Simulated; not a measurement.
# AlNH (doublet): wave-function methods side by side at distance Al1–H3 = 1.580 Å, cc-pVDZ

How much of the correlation energy of AlNH (doublet) does each wave-function method recover here?

Computed with an electronic-structure code, Gaussian basis. Level: cc-pVDZ, core rule «outside noble gas», up to 6 orbitals frozen.

The runs, in order: UHF; CCSD(T) on ROHF; CCSD(T) on UHF; BCCD(T) on ROHF; CISD; CCSDT(Q) on ROHF; CCSDT(Q) on UHF; CCSDTQ on ROHF; CASSCF and MRCISD+Q, 3 electrons in 3 orbitals; CASSCF and NEVPT2, 3 electrons in 3 orbitals.

5 further runs of the same task are left out: 4 for a known fault of the program, 1 that didn't finish.

### 1 The geometry

The geometry derives from a PBE0/def2-TZVP stationary point (not a proven minimum). One bond is set to the value named and the two fragments are kept rigid.

3 atoms, charge 0, spin multiplicity 2.

Atoms are counted from 1 here; the program's logs count them from 0.

Bond lengths: Al1–N2 1.733 Å, Al1–H3 1.580 Å. Angles: N2–Al1–H3 180.0°.

In the tables R marks a restricted open-shell determinant and U an unrestricted one; 'pair' is the active space of 3 electrons in 3 orbitals; energies count from the table's Hartree-Fock row.

### 2 UHF

in.yaml

```yaml
crystal:
  periodic: [false, false, false]
  atoms:
    - {symbol: Al, position_ang: [0.000000, 0.000000, 0.050833]}
    - {symbol: N, position_ang: [0.000000, 0.000000, -1.681761]}
    - {symbol: H, position_ang: [0.000000, 0.000000, 1.630928]}
basis:
  gaussian: {orbitals: cc-pVDZ}
magnetization: {spin_polarized: true, initial_magnetization: 1}
hamiltonian: {xc: hf}
output: {orbitals: {seedname: orbitals}}
```

Command:

```console
$ dft run in.yaml --threads 1 --pin off --events-out ev --progress --plain --max-ram 8192MiB --backend cpu
```

Log:

```text
Functional definition: HF
  name "HF"
  cite "Fock, Z. Phys. 61, 126 (1930) doi:10.1007/BF01340294"
  parent pbe
  exchange = exact_x
  correlation = 0
360 factors; integrals over basis functions are off by at most 1.0e-3 eV
mean field evaluation 1: about -8073.6860 eV, gradient 2.2e1 eV
mean field evaluation 2: about -8073.6879 eV, gradient 2.2e1 eV
mean field evaluation 4: about -8076.7372 eV, gradient 1.9e0 eV
mean field evaluation 8: about -8076.8393 eV, gradient 5.7e-1 eV
mean field evaluation 16: about -8076.9906 eV, gradient 1.4e-4 eV
mean field evaluation 32: about -8074.1307 eV, gradient 7.9e0 eV
mean field evaluation 64: about -8076.2809 eV, gradient 5.3e0 eV
mean field evaluation 96: about -8073.5990 eV, gradient 7.3e0 eV
mean field evaluation 128: about -8074.6453 eV, gradient 1.2e0 eV
mean field evaluation 160: about -8076.8285 eV, gradient 5.7e-1 eV
mean field evaluation 192: about -8076.7049 eV, gradient 1.8e0 eV
mean field evaluation 224: about -8075.8989 eV, gradient 7.4e-2 eV
mean field -8076.99058718 eV, -296.8239292980 hartree, gradient 2.3e-5 eV, S^2 1.234682; 5 other end points of the search recorded, 0 dependent functions left out
reference -8076.99058718 eV, -296.8239292980 hartree; 11, 10 occupied and 26, 27 virtual orbitals, 360 factors
Total energy: -8076.99058718 eV, -296.8239292980 hartree
```

Run time: 1.1 s. Hardware: 1 thread of AMD EPYC 7R13, shared host.

From the report: ⟨S²⟩ of the determinant 1.235 (pure doublet: 0.75).

### 3 CCSD(T) on ROHF

Edit in.yaml of step 2 so:

```diff
@@ -8,4 +8,3 @@
   gaussian: {orbitals: cc-pVDZ}
-magnetization: {spin_polarized: true, initial_magnetization: 1}
-hamiltonian: {xc: hf}
-output: {orbitals: {seedname: orbitals}}
+magnetization: {spin_polarized: false, initial_magnetization: 1}
+correlation: {method: ccsd_t, electrons: outside_noble_gas}
```

Launched as before.

Log, cut to the lines that bear on the results:

```text
Functional definition: HF
  name "HF"
  cite "Fock, Z. Phys. 61, 126 (1930) doi:10.1007/BF01340294"
  parent pbe
[...]
360 factors; integrals over basis functions are off by at most 1.0e-3 eV
[...]
mean field -8076.68778829 eV, -296.8128016439 hartree, gradient 1.7e-6 eV, S^2 0.750000; 6 other end points of the search recorded, 0 dependent functions left out
[...]
determinant -8076.68778829 eV, -296.8128016439 hartree, with singles and doubles -8082.85471970 eV, -297.0394321933 hartree
determinant -8075.49494638 eV, -296.7689655124 hartree, with singles and doubles -8081.86853929 eV, -297.0031907315 hartree
6 core orbitals not correlated: weight in the atoms' cores, before any rotation towards them, 1.000 or more for the frozen orbitals, at most 0.000 for the correlated occupied ones
reference -8076.68778829 eV, -296.8128016439 hartree; 5, 4 occupied and 26, 27 virtual orbitals, 360 factors
second order -5.56490982 eV of doubles, -0.05535559 eV of singles
cycle   1  -6.16875972 eV  change   -1.8e-3 eV  update   2.5e-3
[...]
cycle   9  -6.17170455 eV  change    7.4e-6 eV  update   1.1e-5
perturbative correction -0.28787383 eV, -0.0105791682 hartree
Total energy: -8083.14736667 eV, -297.0501867710 hartree
```

Run time: 2.5 s. Hardware: 1 thread of AMD EPYC 7R13, shared host.

From the report: correlation -6.4596 eV; T1 0.041; largest double amplitude 0.10.

### 4 CCSD(T) on UHF

Edit in.yaml of step 3 so:

```diff
@@ -8,3 +8,3 @@
   gaussian: {orbitals: cc-pVDZ}
-magnetization: {spin_polarized: false, initial_magnetization: 1}
+magnetization: {spin_polarized: true, initial_magnetization: 1}
 correlation: {method: ccsd_t, electrons: outside_noble_gas}
```

Same command.

Log, cut to the lines that bear on the results:

```text
Functional definition: HF
  name "HF"
  cite "Fock, Z. Phys. 61, 126 (1930) doi:10.1007/BF01340294"
  parent pbe
[...]
360 factors; integrals over basis functions are off by at most 1.0e-3 eV
[...]
mean field -8076.99058718 eV, -296.8239292980 hartree, gradient 1.8e-6 eV, S^2 1.234682; 22 other end points of the search recorded, 0 dependent functions left out
determinant -8076.99058718 eV, -296.8239292980 hartree, with singles and doubles -8082.84670219 eV, -297.0391375553 hartree
determinant -8075.89919795 eV, -296.7838214834 hartree, with singles and doubles -8081.86112052 eV, -297.0029180970 hartree
determinant -8075.16983787 eV, -296.7570179951 hartree, with singles and doubles -8080.02808374 eV, -296.9355552376 hartree
determinant -8074.72601301 eV, -296.7407077322 hartree, with singles and doubles -8079.54390082 eV, -296.9177618434 hartree
determinant -8074.66966280 eV, -296.7386369002 hartree, with singles and doubles -8079.67022707 eV, -296.9224042478 hartree
determinant -8073.98026850 eV, -296.7133021271 hartree, with singles and doubles -8078.67449184 eV, -296.8858116530 hartree
determinant -8073.58768759 eV, -296.6988750447 hartree, with singles and doubles -8078.52391369 eV, -296.8802780080 hartree
determinant -8073.55142411 eV, -296.6975423863 hartree, with singles and doubles -8078.68625677 eV, -296.8862440059 hartree
6 core orbitals not correlated: weight in the atoms' cores, before any rotation towards them, 1.000 or more for the frozen orbitals, at most 0.000 for the correlated occupied ones
reference -8076.99058718 eV, -296.8239292980 hartree; 5, 4 occupied and 26, 27 virtual orbitals, 360 factors
second order -4.71883483 eV of doubles, -0.00000000 eV of singles
cycle   1  -5.86168918 eV  change   -5.6e-3 eV  update   5.5e-3
[...]
cycle  11  -5.88148854 eV  change   -4.0e-6 eV  update   2.2e-6
perturbative correction -0.23573288 eV, -0.0086630234 hartree
Total energy: -8083.10780860 eV, -297.0487330388 hartree
```

Wall time 7.5 s (1 thread of AMD EPYC 7R13, shared host).

From the report: ⟨S²⟩ of the determinant 1.235 (pure doublet: 0.75); correlation -6.1172 eV; T1 0.088; largest double amplitude 0.11.

### 5 BCCD(T) on ROHF

Edit in.yaml of step 4 so:

```diff
@@ -8,3 +8,3 @@
   gaussian: {orbitals: cc-pVDZ}
-magnetization: {spin_polarized: true, initial_magnetization: 1}
-correlation: {method: ccsd_t, electrons: outside_noble_gas}
+magnetization: {spin_polarized: false, initial_magnetization: 1}
+correlation: {method: bccd_t, electrons: outside_noble_gas}
```

Same command.

Log, cut to the lines that bear on the results:

```text
Functional definition: HF
  name "HF"
  cite "Fock, Z. Phys. 61, 126 (1930) doi:10.1007/BF01340294"
  parent pbe
[...]
360 factors; integrals over basis functions are off by at most 1.0e-3 eV
[...]
mean field -8076.68778829 eV, -296.8128016439 hartree, gradient 1.7e-6 eV, S^2 0.750000; 6 other end points of the search recorded, 0 dependent functions left out
[...]
determinant -8076.68778829 eV, -296.8128016439 hartree, with singles and doubles -8082.85471970 eV, -297.0394321933 hartree
determinant -8075.49494638 eV, -296.7689655124 hartree, with singles and doubles -8081.86853929 eV, -297.0031907315 hartree
6 core orbitals not correlated: weight in the atoms' cores, before any rotation towards them, 1.000 or more for the frozen orbitals, at most 0.000 for the correlated occupied ones
reference -8076.68778829 eV, -296.8128016439 hartree; 5, 4 occupied and 26, 27 virtual orbitals, 360 factors
second order -5.56490982 eV of doubles, -0.05535559 eV of singles
cycle   1  -6.10208157 eV  change    6.5e-2 eV  update   3.8e-2
[...]
cycle  13  -6.12824842 eV  change    7.3e-6 eV  update   8.4e-6
perturbative correction -0.32194601 eV, -0.0118312976 hartree
Total energy: -8083.13798271 eV, -297.0498419170 hartree
```

Run time: 2.5 s. Hardware: 1 thread of AMD EPYC 7R13, shared host.

From the report: correlation -6.4502 eV; largest double amplitude 0.09.

### 6 CISD

Edit in.yaml of step 5 so:

```diff
@@ -9,2 +9,2 @@
 magnetization: {spin_polarized: false, initial_magnetization: 1}
-correlation: {method: bccd_t, electrons: outside_noble_gas}
+correlation: {active_space: {ras: {orbitals: [4, 1, 26], electrons: 9, max_holes: 2, max_particles: 2}, fixed_orbitals: true}}
```

Same command.

Log:

```text
Functional definition: HF
  name "HF"
  cite "Fock, Z. Phys. 61, 126 (1930) doi:10.1007/BF01340294"
  parent pbe
  exchange = exact_x
  correlation = 0
360 factors; integrals over basis functions are off by at most 1.0e-3 eV
mean field evaluation 1: about -8073.7554 eV, gradient 2.9e1 eV
mean field evaluation 2: about -8073.7573 eV, gradient 2.9e1 eV
mean field evaluation 4: about -8076.4316 eV, gradient 3.7e0 eV
mean field evaluation 8: about -8076.6874 eV, gradient 1.5e-1 eV
mean field evaluation 16: about -8076.6889 eV, gradient 1.3e-2 eV
mean field evaluation 32: about -8075.4948 eV, gradient 6.9e-2 eV
mean field -8076.68778829 eV, -296.8128016439 hartree, gradient 1.7e-6 eV, S^2 0.750000; 6 other end points of the search recorded, 0 dependent functions left out
reference -8076.68778829 eV, -296.8128016439 hartree; 11, 10 occupied and 26, 27 virtual orbitals, 360 factors
state -8082.41748395 eV, -297.0233640758 hartree
Total energy: -8082.41748395 eV, -297.0233640758 hartree
```

Run time: 1.4 s. Hardware: 1 thread of AMD EPYC 7R13, shared host.

From the report: 8,097 determinants.

### 7 CCSDT(Q) on ROHF

Edit in.yaml of step 6 so:

```diff
@@ -9,2 +9,2 @@
 magnetization: {spin_polarized: false, initial_magnetization: 1}
-correlation: {active_space: {ras: {orbitals: [4, 1, 26], electrons: 9, max_holes: 2, max_particles: 2}, fixed_orbitals: true}}
+correlation: {method: ccsdt_q, electrons: outside_noble_gas}
```

The command is unchanged.

Log, cut to the lines that bear on the results:

```text
Functional definition: HF
  name "HF"
  cite "Fock, Z. Phys. 61, 126 (1930) doi:10.1007/BF01340294"
  parent pbe
[...]
659 factors; integrals over basis functions are off by at most 1.8e-7 eV
[...]
mean field -8076.68786642 eV, -296.8128045152 hartree, gradient 1.6e-6 eV, S^2 0.750000; 6 other end points of the search recorded, 0 dependent functions left out
[...]
determinant -8076.68786642 eV, -296.8128045152 hartree, with singles and doubles -8082.85479777 eV, -297.0394350624 hartree
determinant -8075.49503228 eV, -296.7689686693 hartree, with singles and doubles -8081.86861841 eV, -297.0031936391 hartree
6 core orbitals not correlated: weight in the atoms' cores, before any rotation towards them, 1.000 or more for the frozen orbitals, at most 0.000 for the correlated occupied ones
reference -8076.68786642 eV, -296.8128045152 hartree; 5, 4 occupied and 26, 27 virtual orbitals, 659 factors
second order -5.56493075 eV of doubles, -0.05535509 eV of singles
cycle   1  -5.75941607 eV  change   -1.4e-1 eV  update   1.4e-1
[...]
cycle  27  -6.50123690 eV  change    2.6e-7 eV  update   1.9e-7
perturbative correction -0.02931005 eV, -0.0010771246 hartree
Total energy: -8083.21841338 eV, -297.0527976893 hartree
```

Wall time 12 s (1 thread of AMD EPYC 7R13, shared host).

From the report: correlation -6.5305 eV; T1 0.042; largest double amplitude 0.12.

(Continued in part 2 of 2.)
